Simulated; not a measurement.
# Property card for ZrB$_{2}$

ZrB2:
Space group P6/mmm (No. 191); a = 3.1710 Å, b = 3.1710 Å, c = 3.5422 Å, α = 90.00°, β = 90.00°, γ = 120.00°

```csv
atom,site,symmetry,x,y,z
Zr,1a,6/mmm,0.0000,0.0000,0.0000
B,2d,-6m2,0.3333,0.6667,0.5000
```

Space group P6/mmm (No. 191); conventional cell a = b = 3.171 Å, c = 3.542 Å, α = β = 90.00°, γ = 120.00°.

Method: plane-wave PAW PBE. Geometry: relaxed at this level of theory. Other levels are named where they apply.

**Cell and energy**

| Property | Value |
|---|---|
| Volume per atom | 10.28 Å³ |
| Density | 6.07 g/cm³ |
| Formation energy from the elements (no fitted shifts) | -1.02 eV/atom |

**Electronic structure**

| Property | Value |
|---|---|
| Electronic character | metallic (no gap) |
| Density of states at the Fermi level | 0.09 states/eV per atom (mean over ±0.08 eV) |
| Gap with spin–orbit coupling | none (metallic) |

**Mechanics**

| Item | Value |
|---|---|
| Bulk modulus (Birch–Murnaghan fit) | 238 GPa |
| Pressure derivative B′ | 3.9 |

Measured values beside these (the calculation is for a static lattice, so differences also hold thermal and zero-point effects unless the basis says static lattice):

| quantity | measured | PBE | basis and source |
|---|---|---|---|
| a (Å) | 3.170 | 3.171 | room temperature; as given in Yanhui Zhang, Alessandro Lunghi, Stefano Sanvito, Acta Materialia (2020), arXiv:1911.03307 |
| c (Å) | 3.532 | 3.542 | room temperature; as given in Yanhui Zhang, Alessandro Lunghi, Stefano Sanvito, Acta Materialia (2020), arXiv:1911.03307 |
| ΔH_f (eV/atom) | -1.11 | -1.02 | room temperature; 298 K; as given in Amanda Wang, Ryan Kingsbury, Matthew McDermott et al., Scientific Reports (2021), doi:10.1038/s41598-021-94550-5 |

The cell was relaxed with PBE under the symmetry of its start. The run is not spin-polarised. The references are the lowest solids computed at this level, not always the standard phases. Spin–orbit coupling is left out wherever it is not named.

Potentials: the later of the program's two PAW sets.
